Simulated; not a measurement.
# CHOSi+ (quintet): correlated methods under varied settings

What do other methods and options give for CHOSi+ (quintet) at this geometry, and how long do they take?

Program: an electronic-structure code, Gaussian basis. Level of theory: the settings change from run to run. These are calculated values, not measurements.

26 further runs of the same task are left out: 14 that didn't finish, 12 set aside as unsound or not needed. Runs told in other sessions of the task aren't counted.

**1. What is computed**

The geometry is a PBE0/def2-TZVP stationary point (not a proven minimum) of the parent state, kept for this charge and spin.

4 atoms, charge 1, spin multiplicity 5.

Atoms are counted from 1 here; the program's logs count them from 0.

Bond lengths: C1–O2 1.268 Å, O2–Si3 1.699 Å, Si3–H4 1.496 Å. Angles: C1–O2–Si3 139.4°, O2–Si3–H4 117.6°.

**2. MRCISD+Q(relaxed)(4,5)/STO-3G**

Input file in.yaml:

```yaml
crystal:
  periodic: [false, false, false]
  atoms:
    - {symbol: C, position_ang: [0.000000, 0.333035, 1.722367]}
    - {symbol: O, position_ang: [0.000000, -0.312160, 0.630489]}
    - {symbol: Si, position_ang: [0.000000, -0.015246, -1.042169]}
    - {symbol: H, position_ang: [0.000000, 1.411369, -1.492570]}
basis:
  gaussian: {orbitals: STO-3G}
total_charge: 1
magnetization: {spin_polarized: false, initial_magnetization: 4}
correlation: {method: fic_mrcisd_q_relaxed, electrons: valence, active_space: {window: {electrons: 4, orbitals: 5}}}
```

Command:

```bash
$ dft run in.yaml --threads 1 --pin off --events-out ev --progress --plain --max-ram 2393MiB
```

The program printed, cut to the lines that bear on the results:

```text
Functional definition: HF
  name "HF"
  cite "Fock, Z. Phys. 61, 126 (1930) doi:10.1007/BF01340294"
  parent pbe
[...]
248 factors; integrals over basis functions are off by at most 2.8e-5 eV
[...]
mean field -10802.37265404 eV, -396.9798729248 hartree, gradient 1.3e-6 eV, S^2 6.000000; 11 other end points of the search recorded, 0 dependent functions left out
reference -10802.37265404 eV, -396.9798729248 hartree; 16, 12 occupied and 4, 8 virtual orbitals, 248 factors
state -10802.37265404 eV, -396.9798729248 hartree
contracted CI cycle   1: correlation 0.00000000 eV, 0.0000000000 hartree, residual 1.22e1 eV
contracted CI cycle   2: correlation -2.92355324 eV, -0.1074386000 hartree, residual 3.01e0 eV
contracted CI cycle   3: correlation -3.33158181 eV, -0.1224333731 hartree, residual 1.54e0 eV
contracted CI cycle   4: correlation -3.42243724 eV, -0.1257722488 hartree, residual 7.21e-1 eV
contracted CI cycle   5: correlation -3.43923276 eV, -0.1263894729 hartree, residual 2.91e-1 eV
contracted CI cycle   6: correlation -3.44184300 eV, -0.1264853971 hartree, residual 1.02e-1 eV
contracted CI cycle   7: correlation -3.44220607 eV, -0.1264987399 hartree, residual 4.71e-2 eV
contracted CI cycle   8: correlation -3.44227452 eV, -0.1265012554 hartree, residual 1.76e-2 eV
contracted CI cycle   9: correlation -3.44228348 eV, -0.1265015847 hartree, residual 6.24e-3 eV
contracted CI cycle  10: correlation -3.44228461 eV, -0.1265016262 hartree, residual 2.14e-3 eV
contracted CI cycle  11: correlation -3.44228474 eV, -0.1265016311 hartree, residual 8.20e-4 eV
contracted CI cycle  12: correlation -3.44228477 eV, -0.1265016320 hartree, residual 3.69e-4 eV
contracted CI cycle  13: correlation -3.44228477 eV, -0.1265016322 hartree, residual 1.88e-4 eV
state -10802.37265404 eV, -396.9798729248 hartree; corrected -10806.27859042 eV, -397.1234134391 hartree
WARN: 1 active orbitals are nearly empty or full. The corrections depend on them more than the energy does, and are more stable in an active space without them
Total energy: -10806.27859042 eV, -397.1234134391 hartree
```

It took 1.4 s on 1 thread of Arm Neoverse V2, shared host.

From the report: 2 determinants; active occupations 1.00, 1.00, 1.00, 1.00, 0.00. The report marks this result as in doubt.

**3. HF (UHF)/cc-pVDZ**

Input file in.yaml:

```yaml
crystal:
  periodic: [false, false, false]
  atoms:
    - {symbol: C, position_ang: [0.000000, 0.333035, 1.722367]}
    - {symbol: O, position_ang: [0.000000, -0.312160, 0.630489]}
    - {symbol: Si, position_ang: [0.000000, -0.015246, -1.042169]}
    - {symbol: H, position_ang: [0.000000, 1.411369, -1.492570]}
basis:
  gaussian: {orbitals: cc-pVDZ, fitting: {mean_field: def2-universal-jkfit}}
total_charge: 1
magnetization: {spin_polarized: true, initial_magnetization: 4}
hamiltonian: {xc: hf}
output: {forces: true, orbitals: {seedname: orbitals}}
```

Launched as before.

The program printed, cut to the lines that bear on the results:

```text
Functional definition: HF
  name "HF"
  cite "Fock, Z. Phys. 61, 126 (1930) doi:10.1007/BF01340294"
  parent pbe
[...]
298 factors; integrals over basis functions are off by at most 3.7e-1 eV
[...]
mean field -10931.57841038 eV, -401.7280968915 hartree, gradient 2.7e-5 eV, S^2 6.088031; 6 other end points of the search recorded, 0 dependent functions left out
[...]
reference -10931.57841038 eV, -401.7280968915 hartree; 16, 12 occupied and 35, 39 virtual orbitals, 298 factors
Total energy: -10931.57841038 eV, -401.7280968915 hartree
Atom 0 at     0.000000     0.333035     1.722367 Å, force    -0.000000     1.012213     1.923896 eV/Å
Atom 1 at     0.000000    -0.312160     0.630489 Å, force     0.000000    -0.514650    -3.936312 eV/Å
Atom 2 at     0.000000    -0.015246    -1.042169 Å, force    -0.000000    -0.404828     1.913981 eV/Å
Atom 3 at     0.000000     1.411369    -1.492570 Å, force     0.000000    -0.092735     0.098435 eV/Å
Dipole moment:    -0.000000     0.235677    -0.586348 e Å
```

Wall time 1.5 s (1 thread of Arm Neoverse V2, shared host).

From the report: ⟨S²⟩ of the determinant 6.088 (pure quintet: 6.00).

**4. CASSCF(10,7)/STO-3G**

Input file in.yaml:

```yaml
crystal:
  periodic: [false, false, false]
  atoms:
    - {symbol: C, position_ang: [0.000000, 0.333035, 1.722367]}
    - {symbol: O, position_ang: [0.000000, -0.312160, 0.630489]}
    - {symbol: Si, position_ang: [0.000000, -0.015246, -1.042169]}
    - {symbol: H, position_ang: [0.000000, 1.411369, -1.492570]}
basis:
  gaussian: {orbitals: STO-3G}
total_charge: 1
magnetization: {spin_polarized: false, initial_magnetization: 4}
hamiltonian: {pseudopotentials: {relativity: none}}
correlation: {active_space: {window: {electrons: 10, orbitals: 7}, states: [{multiplicity: 5, weights: [1, 1]}]}}
scf: {lower_state_search: light}
```

The command is unchanged.

The program printed, cut to the lines that bear on the results:

```text
Functional definition: HF
  name "HF"
  cite "Fock, Z. Phys. 61, 126 (1930) doi:10.1007/BF01340294"
  parent pbe
[...]
348 factors; integrals over basis functions are off by at most 2.9e-8 eV
[...]
mean field -10802.37279132 eV, -396.9798779697 hartree, gradient 1.9e-6 eV, S^2 6.000000; 11 other end points of the search recorded, 0 dependent functions left out
reference -10802.37279132 eV, -396.9798779697 hartree; 16, 12 occupied and 4, 8 virtual orbitals, 348 factors
state -10801.13622694 eV, -396.9344350670 hartree
state -10799.25030747 eV, -396.8651288049 hartree
[...]
the orbitals are reached from a further start. From the first start the search ends at -10799.97381669 eV, -396.8917172781 hartree
Total energy: -10800.19326721 eV, -396.8997819359 hartree
```

Run time: 3.6 s. Hardware: 1 thread of Arm Neoverse V2, shared host.

From the report: 35 determinants; active occupations (of the averaged states) 2.00, 2.00, 1.50, 1.50, 1.00, 1.00, 1.00.

**5. CCSD(T) on UHF/6-31G***

Input file in.yaml:

```yaml
crystal:
  periodic: [false, false, false]
  atoms:
    - {symbol: C, position_ang: [0.000000, 0.333035, 1.722367]}
    - {symbol: O, position_ang: [0.000000, -0.312160, 0.630489]}
    - {symbol: Si, position_ang: [0.000000, -0.015246, -1.042169]}
    - {symbol: H, position_ang: [0.000000, 1.411369, -1.492570]}
basis:
  gaussian: {orbitals: "6-31G*", fitting: {mean_field: def2-universal-jkfit}}
total_charge: 1
magnetization: {spin_polarized: true, initial_magnetization: 4}
correlation: {method: ccsd_t, electrons: outside_noble_gas}
```

The command is unchanged.

The program printed, cut to the lines that bear on the results:

```text
Functional definition: HF
  name "HF"
  cite "Fock, Z. Phys. 61, 126 (1930) doi:10.1007/BF01340294"
  parent pbe
[...]
298 factors; integrals over basis functions are off by at most 9.7e-2 eV
[...]
mean field -10931.02382956 eV, -401.7077164222 hartree, gradient 1.4e-6 eV, S^2 6.086392; 12 other end points of the search recorded, 0 dependent functions left out
determinant -10931.02382956 eV, -401.7077164222 hartree, with singles and doubles -10939.37419602 eV, -402.0145867295 hartree
determinant -10929.74715289 eV, -401.6607994198 hartree, with singles and doubles -10937.96663180 eV, -401.9628596987 hartree
determinant -10928.57705916 eV, -401.6177992684 hartree, with singles and doubles -10937.19280788 eV, -401.9344221941 hartree
determinant -10927.53157012 eV, -401.5793782550 hartree, with singles and doubles -10935.22459094 eV, -401.8620915556 hartree
7 core orbitals not correlated: weight in the atoms' cores, before any rotation towards them, 1.000 or more for the frozen orbitals, at most 0.000 for the correlated occupied ones
reference -10931.02382956 eV, -401.7077164222 hartree; 9, 5 occupied and 35, 39 virtual orbitals, 298 factors
second order -7.69955959 eV of doubles, -0.00000000 eV of singles
cycle   1  -8.35084040 eV  change   -4.7e-4 eV  update   5.2e-3
[...]
cycle   9  -8.35719988 eV  change   -8.1e-6 eV  update   6.9e-6
perturbative correction -0.27669979 eV, -0.0101685298 hartree
Total energy: -10939.65772923 eV, -402.0250063829 hartree
```

Run time: 6.5 s. Hardware: 1 thread of Arm Neoverse V2, shared host.

From the report: ⟨S²⟩ of the determinant 6.086 (pure quintet: 6.00); correlation -8.6339 eV; T1 0.038; largest double amplitude 0.06.

**6. CCSD(T) on UHF/6-31G**

in.yaml: that of step 5 with these lines changed.

```diff
@@ -8,5 +8,7 @@
 basis:
-  gaussian: {orbitals: "6-31G*", fitting: {mean_field: def2-universal-jkfit}}
+  gaussian: {orbitals: 6-31G}
 total_charge: 1
 magnetization: {spin_polarized: true, initial_magnetization: 4}
-correlation: {method: ccsd_t, electrons: outside_noble_gas}
+correlation: {method: ccsd_t, electrons: outside_noble_gas, diis_vectors: 1}
+accuracy: high
+scf: {lower_state_search: full}
```

The command is unchanged.

The program printed, cut to the lines that bear on the results:

```text
Functional definition: HF
  name "HF"
  cite "Fock, Z. Phys. 61, 126 (1930) doi:10.1007/BF01340294"
  parent pbe
[...]
741 factors; integrals over basis functions are off by at most 3.5e-9 eV
[...]
mean field -10929.02293910 eV, -401.6341850542 hartree, gradient 5.6e-8 eV, S^2 6.148953; 16 other end points of the search recorded, 0 dependent functions left out
determinant -10929.02293910 eV, -401.6341850542 hartree, with singles and doubles -10934.65341755 eV, -401.8411013205 hartree
determinant -10927.83636082 eV, -401.5905791065 hartree, with singles and doubles -10933.32488650 eV, -401.7922787052 hartree
determinant -10926.54215092 eV, -401.5430177700 hartree, with singles and doubles -10932.40091337 eV, -401.7583233189 hartree
determinant -10925.39443093 eV, -401.5008398385 hartree, with singles and doubles -10930.13278488 eV, -401.6749711341 hartree
7 core orbitals not correlated: weight in the atoms' cores, before any rotation towards them, 1.000 or more for the frozen orbitals, at most 0.000 for the correlated occupied ones
reference -10929.02293910 eV, -401.6341850542 hartree; 9, 5 occupied and 17, 21 virtual orbitals, 741 factors
second order -5.03308822 eV of doubles, -0.00000000 eV of singles
cycle   1  -5.63088434 eV  change   -4.1e-4 eV  update   3.6e-3
[...]
cycle  41  -5.63697537 eV  change  -6.4e-11 eV  update  4.1e-10
perturbative correction -0.15232089 eV, -0.0055976894 hartree
Total energy: -10934.81223536 eV, -401.8469377676 hartree
```

Run time: 4.2 s. Hardware: 1 thread of Arm Neoverse V2, shared host.

From the report: ⟨S²⟩ of the determinant 6.149 (pure quintet: 6.00); correlation -5.7893 eV; T1 0.029; largest double amplitude 0.07.

**7. CCSD(T)/cc-pVDZ**

in.yaml: that of step 6 with these lines changed.

```diff
@@ -8,7 +8,8 @@
 basis:
-  gaussian: {orbitals: 6-31G}
+  gaussian: {orbitals: cc-pVDZ}
 total_charge: 1
 magnetization: {spin_polarized: true, initial_magnetization: 4}
-correlation: {method: ccsd_t, electrons: outside_noble_gas, diis_vectors: 1}
-accuracy: high
-scf: {lower_state_search: full}
+hamiltonian: {xc: {name: r2SCAN}}
+correlation: {method: ccsd_t, electrons: outside_noble_gas}
+scf: {lower_state_search: light}
+output: {forces: true}
```

The command is unchanged.

The program printed, cut to the lines that bear on the results:

```text
Functional definition: r2SCAN
  name "r2SCAN"
  cite "Furness, Kaplan, Ning, Perdew & Sun, J. Phys. Chem. Lett. 11, 8208 (2020) doi:10.1021/acs.jpclett.0c02405"
  cite "Furness, Kaplan, Ning, Perdew & Sun, J. Phys. Chem. Lett. 11, 9248 (2020) doi:10.1021/acs.jpclett.0c03077"
  parent r2scan
[...]
489 factors; integrals over basis functions are off by at most 1.2e-3 eV
[...]
mean field -10959.11077193 eV, -402.7398925163 hartree, gradient 5.8e-6 eV, S^2 6.033062; 3 other end points of the search recorded, 0 dependent functions left out
7 core orbitals not correlated: weight in the atoms' cores, before any rotation towards them, 1.000 or more for the frozen orbitals, at most 0.000 for the correlated occupied ones
reference -10930.95489697 eV, -401.7051831964 hartree; 9, 5 occupied and 35, 39 virtual orbitals, 489 factors
second order -8.74075196 eV of doubles, -0.33611192 eV of singles
cycle   1  -8.85462573 eV  change   -9.9e-2 eV  update   8.1e-2
[...]
cycle  15  -9.23897341 eV  change    2.6e-7 eV  update   1.7e-6
perturbative correction -0.33522509 eV, -0.0123192948 hartree
WARN: these amplitudes may be one of several solutions (largest doubles amplitude 0.06, level shift 1.39 eV)
[...]
Total energy: -10940.52909547 eV, -402.0570285017 hartree
Atom 0 at     0.000000     0.333035     1.722367 Å, force    -0.000000     0.709695     1.419813 eV/Å
Atom 1 at     0.000000    -0.312160     0.630489 Å, force     0.000000    -0.628884    -0.953228 eV/Å
Atom 2 at     0.000000    -0.015246    -1.042169 Å, force    -0.000000    -0.348010    -0.475139 eV/Å
Atom 3 at     0.000000     1.411369    -1.492570 Å, force    -0.000000     0.267199     0.008554 eV/Å
Dipole moment:     0.000000     0.230991    -0.283160 e Å
```

It took 18 s on 1 thread of Arm Neoverse V2, shared host.

From the report: ⟨S²⟩ of the determinant 6.033 (pure quintet: 6.00); correlation -9.5742 eV; T1 0.014; largest double amplitude 0.06. The orbitals are Kohn-Sham ones, so correlation energy and T1 don't compare with those on Hartree-Fock orbitals. The report flags that the cluster equations may have other roots.

**8. CCSD/def2-SVP**

in.yaml: that of step 7 with these lines changed.

```diff
@@ -8,8 +8,8 @@
 basis:
-  gaussian: {orbitals: cc-pVDZ}
+  gaussian: {orbitals: def2-SVP}
 total_charge: 1
 magnetization: {spin_polarized: true, initial_magnetization: 4}
-hamiltonian: {xc: {name: r2SCAN}}
-correlation: {method: ccsd_t, electrons: outside_noble_gas}
-scf: {lower_state_search: light}
+hamiltonian: {xc: {name: PBE0}}
+correlation: {method: ccsd, electrons: valence}
+accuracy: high
 output: {forces: true}
```

Same command.

The program printed, cut to the lines that bear on the results:

```text
Functional definition: PBE0
  name "PBE0"
  cite "Adamo & Barone, J. Chem. Phys. 110, 6158 (1999) doi:10.1063/1.478522"
  cite "Perdew, Burke & Ernzerhof, Phys. Rev. Lett. 77, 3865 (1996) doi:10.1103/PhysRevLett.77.3865"
  parent pbe
[...]
1008 factors; integrals over basis functions are off by at most 3.8e-9 eV
[...]
mean field -10949.32826632 eV, -402.3803920661 hartree, gradient 1.5e-8 eV, S^2 6.029521; 2 other end points of the search recorded, 0 dependent functions left out
7 core orbitals not correlated: weight in the atoms' cores, before any rotation towards them, 1.000 or more for the frozen orbitals, at most 0.000 for the correlated occupied ones
reference -10925.96195160 eV, -401.5216958383 hartree; 9, 5 occupied and 35, 39 virtual orbitals, 1008 factors
second order -8.66317259 eV of doubles, -0.31196495 eV of singles
cycle   1  -8.78046135 eV  change   -1.1e-1 eV  update   7.9e-2
[...]
cycle  27  -9.14249215 eV  change  -7.2e-11 eV  update   1.3e-9
WARN: these amplitudes may be one of several solutions (largest doubles amplitude 0.06, level shift 1.35 eV)
[...]
Total energy: -10935.10444375 eV, -401.8576762279 hartree
Atom 0 at     0.000000     0.333035     1.722367 Å, force     0.000000     0.436639     1.114455 eV/Å
Atom 1 at     0.000000    -0.312160     0.630489 Å, force     0.000000    -0.069428    -1.835748 eV/Å
Atom 2 at     0.000000    -0.015246    -1.042169 Å, force    -0.000000    -0.413022     0.625165 eV/Å
Atom 3 at     0.000000     1.411369    -1.492570 Å, force    -0.000000     0.045811     0.096129 eV/Å
Dipole moment:     0.000000     0.237062    -0.339964 e Å
```

Run time: 23 s. Hardware: 1 thread of Arm Neoverse V2, shared host; peak memory 0.27 GiB.

From the report: ⟨S²⟩ of the determinant 6.030 (pure quintet: 6.00); correlation -9.1425 eV; T1 0.013; largest double amplitude 0.06. The orbitals are Kohn-Sham ones, so correlation energy and T1 don't compare with those on Hartree-Fock orbitals. The report flags that the cluster equations may have other roots.

**9. CCSD/cc-pVDZ**

in.yaml: that of step 8 with these lines changed.

```diff
@@ -8,3 +8,3 @@
 basis:
-  gaussian: {orbitals: def2-SVP}
+  gaussian: {orbitals: cc-pVDZ}
 total_charge: 1
@@ -12,4 +12,3 @@
 hamiltonian: {xc: {name: PBE0}}
-correlation: {method: ccsd, electrons: valence}
-accuracy: high
-output: {forces: true}
+correlation: {method: ccsd, electrons: outside_noble_gas, diis_vectors: 2}
+scf: {omitted_lower_state_checks: [cluster_reference]}
```

The command is unchanged.

The program printed, cut to the lines that bear on the results:

```text
Functional definition: PBE0
  name "PBE0"
  cite "Adamo & Barone, J. Chem. Phys. 110, 6158 (1999) doi:10.1063/1.478522"
  cite "Perdew, Burke & Ernzerhof, Phys. Rev. Lett. 77, 3865 (1996) doi:10.1103/PhysRevLett.77.3865"
  parent pbe
[...]
489 factors; integrals over basis functions are off by at most 1.2e-3 eV
[...]
mean field -10954.26049054 eV, -402.5616479629 hartree, gradient 1.7e-6 eV, S^2 6.030470; 4 other end points of the search recorded, 0 dependent functions left out
7 core orbitals not correlated: weight in the atoms' cores, before any rotation towards them, 1.000 or more for the frozen orbitals, at most 0.000 for the correlated occupied ones
reference -10930.98758662 eV, -401.7063845188 hartree; 9, 5 occupied and 35, 39 virtual orbitals, 489 factors
second order -8.72162168 eV of doubles, -0.30789340 eV of singles
cycle   1  -8.82857655 eV  change   -1.0e-1 eV  update   8.2e-2
[...]
cycle  18  -9.20547252 eV  change    5.8e-7 eV  update   1.3e-5
WARN: these amplitudes may be one of several solutions (largest doubles amplitude 0.06, level shift 1.31 eV)
Total energy: -10940.19305914 eV, -402.0446793944 hartree
Checks for a lower state left out: cluster_reference
```

It took 4.1 s on 1 thread of Arm Neoverse V2, shared host.

From the report: ⟨S²⟩ of the determinant 6.030 (pure quintet: 6.00); correlation -9.2055 eV; T1 0.013; largest double amplitude 0.06. The orbitals are Kohn-Sham ones, so correlation energy and T1 don't compare with those on Hartree-Fock orbitals. The report flags that the cluster equations may have other roots.

**10. CCSDT(Q)/B on ROHF/STO-3G**

Input file in.yaml:

```yaml
crystal:
  periodic: [false, false, false]
  atoms:
    - {symbol: C, position_ang: [0.000000, 0.333035, 1.722367]}
    - {symbol: O, position_ang: [0.000000, -0.312160, 0.630489]}
    - {symbol: Si, position_ang: [0.000000, -0.015246, -1.042169]}
    - {symbol: H, position_ang: [0.000000, 1.411369, -1.492570]}
basis:
  gaussian: {orbitals: STO-3G}
total_charge: 1
magnetization: {spin_polarized: false, initial_magnetization: 4}
correlation: {method: ccsdt_q_b, electrons: all}
accuracy: high
scf: {omitted_lower_state_checks: [cluster_reference]}
```

Same command.

The program printed, cut to the lines that bear on the results:

```text
Functional definition: HF
  name "HF"
  cite "Fock, Z. Phys. 61, 126 (1930) doi:10.1007/BF01340294"
  parent pbe
[...]
352 factors; integrals over basis functions are off by at most 6.7e-9 eV
[...]
mean field -10802.37279133 eV, -396.9798779699 hartree, gradient 2.9e-8 eV, S^2 6.000000; 11 other end points of the search recorded, 0 dependent functions left out
reference -10802.37279133 eV, -396.9798779699 hartree; 16, 12 occupied and 4, 8 virtual orbitals, 352 factors
second order -2.67618743 eV of doubles, -0.10624255 eV of singles
cycle   1  -3.04728044 eV  change   -2.6e-1 eV  update   1.7e-1
[...]
cycle  37  -4.20353979 eV  change   -2.1e-9 eV  update   2.1e-9
perturbative correction 0.02099000 eV, 0.0007713682 hartree
Total energy: -10806.55534111 eV, -397.1335838396 hartree
Checks for a lower state left out: cluster_reference
```

It took 20 s on 1 thread of Arm Neoverse V2, shared host; peak memory 0.67 GiB.

From the report: correlation -4.1825 eV; T1 0.070; largest double amplitude 0.13.

**11. All runs side by side**

Where basis and cores are those of an earlier UCCSDT(Q)/cc-pVDZ run (-10940.6530 eV), and the records show the same count of frozen orbitals and kind of state, the miss against it is given; a blank cell means that this couldn't be shown. † marks a result that the program doubts.

```csv
level,correlated,functions,energy (eV),from UCCSDT(Q) (meV),time
"MRCISD+Q(relaxed)(4,5)/STO-3G †",valence,20,-10806.2786,,1.4 s
HF (UHF)/cc-pVDZ,,51,-10931.5784,9074.6,1.5 s
"CASSCF(10,7)/STO-3G (mean of several states)",,20,-10800.1933,,3.6 s
CCSD(T) on UHF/6-31G*,outside noble gas,51,-10939.6577,,6.5 s
CCSD(T) on UHF/6-31G,outside noble gas,33,-10934.8122,,4.2 s
CCSD(T)/cc-pVDZ (on r2SCAN orbitals) †,outside noble gas,51,-10940.5291,123.9,18 s
CCSD/def2-SVP (on PBE0 orbitals) †,valence,51,-10935.1044,,23 s
CCSD/cc-pVDZ (on PBE0 orbitals) †,outside noble gas,51,-10940.1931,460.0,4.1 s
CCSDT(Q)/B on ROHF/STO-3G,all,20,-10806.5553,,20 s
```

**12. Summary of results**

```
quantity                                     value
    runs                                         9
quickest    MRCISD+Q(relaxed)(4,5)/STO-3G †, 1.4 s
 slowest  CCSD/def2-SVP (on PBE0 orbitals) †, 23 s
```

In words: Total energies in different bases, with other cores or another treatment of relativity can't be set against each other. CCSD/def2-SVP (on PBE0 orbitals) † took 16 times as long as MRCISD+Q(relaxed)(4,5)/STO-3G †; the jobs differ in more than the method. Among the correlated runs with a miss given, it spans +124 to +460 meV. Hartree-Fock, CASSCF and CASCI lack dynamic correlation by design. Cores frozen from Kohn-Sham orbitals shift the total energy.
